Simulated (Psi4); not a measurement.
# O3 (SMILES O=[O+][O-]) at BLYP/def2-TZVPP

Aim: the vertical singlet–triplet gap of O3 at BLYP/def2-TZVPP, from 2 runs. 

The calculation is run with Psi4 1.11.

12 further runs of the same task are left out: 12 that didn't finish.

**Measured values to compare with.**

NIST CCCBDB quotes, for the gas: dipole moment 0.53 D.

The results are compared with them further down.

## 1. Starting point

The species is O3 (3 atoms), meant as a singlet with charge 0. SMILES: `O=[O+][O-]`. The shape is that of a PBE0-D4/def2-TZVP optimisation.

Bond lengths: O1–O2 1.238 Å, O2–O3 1.238 Å. Angles: O1–O2–O3 118.4°.

## 2. Energy and forces at BLYP/def2-TZVPP

o3.xyz

```xyz
3
O3
O      0.848700    -0.535900     0.409500
O     -0.228900    -0.317600    -0.159400
O     -0.619800     0.853500    -0.250100
```

calc.py

```python
import psi4

psi4.set_memory(1600000000)
psi4.set_num_threads(1)
psi4.set_output_file('run.log', False)

with open('o3.xyz') as f:
    atoms = ''.join(f.readlines()[2:])
geom = psi4.geometry('0 1\n' + atoms + 'symmetry c1')

psi4.set_options({
    'basis': 'def2-TZVPP',
    'puream': True,
    'e_convergence': 1e-09,
    'd_convergence': 1e-08,
    'scf_type': 'pk',
    'dft_radial_points': 99,
    'dft_spherical_points': 590,
})

energy_value, wavefunction = psi4.gradient("blyp", return_wfn=True)
psi4.oeprop(wavefunction, "MAYER_INDICES", "WIBERG_LOWDIN_INDICES", "DIPOLE")
print('gradient / Eh bohr^-1')
print(energy_value.np.round(6))
print(f'energy = {wavefunction.energy():.10f} Eh')
```

Launch:

```
$ python calc.py
```

run.log:

```text
[...]
  Running in c1 symmetry.
[...]
  Nuclear repulsion =   70.641648328371076
[...]
  Multiplicity = 1
[...]
  Nalpha       = 12
  Nbeta        = 12
[...]
    Number of basis functions: 93
[...]
   @RKS iter   1:  -225.37300037729102    2.30985e-02   7.48510e-03 DIIS/ADIIS
[...]
   @RKS iter  11:  -225.52220784246734    2.84217e-14   7.95440e-10 DIIS
[...]
    Orbital Energies [Eh]
    ---------------------
    Doubly Occupied:
       1A    -19.063524     2A    -18.884069     3A    -18.884065
       4A     -1.284254     5A     -1.023030     6A     -0.693197
       7A     -0.558137     8A     -0.536000     9A     -0.536000
      10A     -0.331684    11A     -0.292632    12A     -0.281752
[...]
  @RKS Final Energy:  -225.52220784246734
   => Energetics <=
    Nuclear Repulsion Energy =             70.6416483283710761
    One-Electron Energy =                -449.2105529200079559
    Two-Electron Energy =                 178.6169642621178468
    DFT Exchange-Correlation Energy =     -25.5702675129483268
    Empirical Dispersion Energy =           0.0000000000000000
    VV10 Nonlocal Energy =                  0.0000000000000000
    Total Energy =                       -225.5222078424673384
[...]
  -Total Gradient:
     Atom            X                  Y                   Z
    ------   -----------------  -----------------  -----------------
       1       -0.052828263273     0.012389696553    -0.000000000000
       2        0.033221149810     0.038211376026     0.000000000000
       3        0.019606255452    -0.050602059088    -0.000000000000
[...]
 Multipole Moments:
 ------------------------------------------------------------------------------------
     Multipole            Electronic (a.u.)      Nuclear  (a.u.)        Total (a.u.)
 ------------------------------------------------------------------------------------
 L = 1.  Multiply by 2.5417464519 to convert [e a0] to [Debye]
 Dipole X            :         -0.1683125            0.0000000           -0.1683125
 Dipole Y            :         -0.1935371           -0.0000000           -0.1935371
 Dipole Z            :          0.0000000            0.0000000            0.0000000
 Magnitude           :                                                    0.2564872
[...]
```

The script printed:

```text
gradient / Eh bohr^-1
[[-0.052828  0.01239  -0.      ]
 [ 0.033221  0.038211  0.      ]
 [ 0.019606 -0.050602 -0.      ]]
energy = -225.5222078425 Eh
```

It took 14 s on 1 thread of AMD EPYC 7R43 (Zen 3), shared host; peak memory 0.73 GiB.

## 3. The triplet: a single-point energy at UBLYP/def2-TZVPP

calc.inp

```
memory 1600 mb

molecule mol {
  0 3
  O      0.848700    -0.535900     0.409500
  O     -0.228900    -0.317600    -0.159400
  O     -0.619800     0.853500    -0.250100
  symmetry c1
}

set basis def2-TZVPP
set reference uks
set puream true
set e_convergence 1e-09
set d_convergence 1e-08
set scf_type pk
set dft_radial_points 99
set dft_spherical_points 590
set maxiter 100

e, wfn = energy("blyp", return_wfn=True)
oeprop(wfn, "LOWDIN_CHARGES", "DIPOLE", "WIBERG_LOWDIN_INDICES")
```

Launch:

```
$ psi4 -n 1 calc.inp calc.out
```

calc.out:

```text
[...]
  Running in c1 symmetry.
[...]
  Nuclear repulsion =   70.641648328371076
[...]
  Multiplicity = 3
[...]
  Nalpha       = 13
  Nbeta        = 11
[...]
    Number of basis functions: 93
[...]
   @UKS iter   1:  -225.37256868946952    2.35301e-02   5.90272e-03 ADIIS/DIIS
[...]
   @UKS iter  14:  -225.46661799300375   -1.98952e-13   4.51091e-09 DIIS
[...]
   @S^2 Observed:                2.005008575E+00
[...]
    Orbital Energies [Eh]
    ---------------------
    Alpha Occupied:
       1A    -19.029419     2A    -18.892128     3A    -18.892125
       4A     -1.284748     5A     -1.035715     6A     -0.712627
       7A     -0.557621     8A     -0.547984     9A     -0.547763
      10A     -0.342838    11A     -0.321855    12A     -0.319920
      13A     -0.220756
    Alpha Virtual:
      14A      0.043941    15A      0.119317    16A      0.246587
      17A      0.311442    18A      0.311672    19A      0.326829
      20A      0.384600    21A      0.385032    22A      0.416637
      23A      0.443471    24A      0.454452    25A      0.502591
[...]
  @UKS Final Energy:  -225.46661799300375
   => Energetics <=
    Nuclear Repulsion Energy =             70.6416483283710761
    One-Electron Energy =                -449.2905671643942469
    Two-Electron Energy =                 178.8006552796795461
    DFT Exchange-Correlation Energy =     -25.6183544366600877
    Empirical Dispersion Energy =           0.0000000000000000
    VV10 Nonlocal Energy =                  0.0000000000000000
    Total Energy =                       -225.4666179930037515
[...]
 Multipole Moments:
 ------------------------------------------------------------------------------------
     Multipole            Electronic (a.u.)      Nuclear  (a.u.)        Total (a.u.)
 ------------------------------------------------------------------------------------
 L = 1.  Multiply by 2.5417464519 to convert [e a0] to [Debye]
 Dipole X            :         -0.1202914            0.0000000           -0.1202914
 Dipole Y            :         -0.1383225           -0.0000000           -0.1383225
 Dipole Z            :         -0.0000000            0.0000000           -0.0000000
 Magnitude           :                                                    0.1833116
[...]
```

Wall time 15 s (1 thread of AMD EPYC 7R43 (Zen 3), shared host); peak memory 0.74 GiB.

## 4. Summary of results

At BLYP/def2-TZVPP:

| quantity | value |
| --- | --- |
| singlet: total energy | -225.52221 Eh |
| singlet: dipole moment | 0.65 D |
| singlet: HOMO energy | -7.67 eV |
| singlet: LUMO energy | -5.72 eV |
| singlet: HOMO–LUMO gap | 1.95 eV |
| singlet: largest force on an atom | 2.791 eV/Å |
| triplet: total energy | -225.46662 Eh |
| triplet: dipole moment | 0.47 D |
| triplet: HOMO energy (highest over α and β) | -6.01 eV |
| triplet: ⟨S²⟩ | 2.005 |
| vertical energy of the triplet above the singlet | 1.513 eV |

In words: At this shape the triplet lies 1.51 eV (35 kcal/mol) above the singlet. The largest force (singlet) is 2.79 eV/Å: the shape isn't a stationary point for this species at this level. At BLYP/def2-TZVPP: The measured dipole moment is 0.53 D (NIST CCCBDB); the computed value is 0.12 D (23 %) too high.
